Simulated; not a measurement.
With r²SCAN (plane waves, PAW), MgTe in the zinc blende structure (F-43m) relaxes to a = 6.467 Å. Mg has 4 nearest neighbours from 2.80 Å (tetrahedral); Te has 4 nearest neighbours from 2.80 Å (tetrahedral). Its formation energy from the elements is -1060 meV/atom, with no fitted shifts.

The Kohn–Sham gap is 3.11 eV (direct). The valence maximum lies at Γ and the conduction minimum at Γ.

Measured, for comparison: gap (eV) 3.67 [0 K or low temperature; 2 K; as given in arXiv:1206.3780] against 3.11 (no spin–orbit coupling). The calculation is for a static lattice.

Symmetry was held in the r²SCAN relaxation. The references are the lowest solids computed at this level, not always the standard phases. Spin–orbit coupling is left out wherever it is not named.

Potentials: the earlier of the program's two PAW sets. The files were generated under PBE; for other functionals the program regenerates the frozen cores, and for LDA and PBEsol the local potential too.
